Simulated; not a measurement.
We consider LiTaO₃ (R3c, No. 161), described by r²SCAN (PAW).

Run with plane-wave cutoff 560 eV, 8×8×8 k mesh, Fermi–Dirac smearing 0.01 eV, scalar-relativistic PAW data made under PBE.

Cell (measured lattice):

```cif
data_Li2O6Ta2
_chemical_formula_sum 'Li2 Ta2 O6'
_space_group_name_H-M_alt 'P 1'
_space_group_IT_number 1
_cell_length_a 5.47380
_cell_length_b 5.47380
_cell_length_c 5.47380
_cell_angle_alpha 56.171
_cell_angle_beta 56.171
_cell_angle_gamma 56.171
loop_
_space_group_symop_operation_xyz
  'x, y, z'
loop_
_atom_site_label
_atom_site_type_symbol
_atom_site_fract_x
_atom_site_fract_y
_atom_site_fract_z
_atom_site_occupancy
Li1 Li 0.71920 0.71920 0.71920 1
Li2 Li 0.21920 0.21920 0.21920 1
Ta1 Ta 0.99910 0.99910 0.99910 1
Ta2 Ta 0.49910 0.49910 0.49910 1
O1 O 0.63630 0.88080 0.27350 1
O2 O 0.27350 0.63630 0.88080 1
O3 O 0.88080 0.27350 0.63630 1
O4 O 0.77350 0.38080 0.13630 1
O5 O 0.38080 0.13630 0.77350 1
O6 O 0.13630 0.77350 0.38080 1
```

**Question.** Give the computed band gap and smallest direct gap on the k points sampled.

**Answer.** 
band gap: 4.34 eV
smallest direct gap on the k points sampled: 4.37 eV

Measured, for comparison: band gap 3.93 eV (temperature not stated, not corrected to a static lattice, experimental column, as cited; as tabulated in Simsek et al. (2012), arXiv:1204.4024).

Note: cell and atoms aren't relaxed at this level (largest force component 0.07 eV/Å).

Spin–orbit coupling is not included.

The computed numbers hold no vibrational or temperature effects.
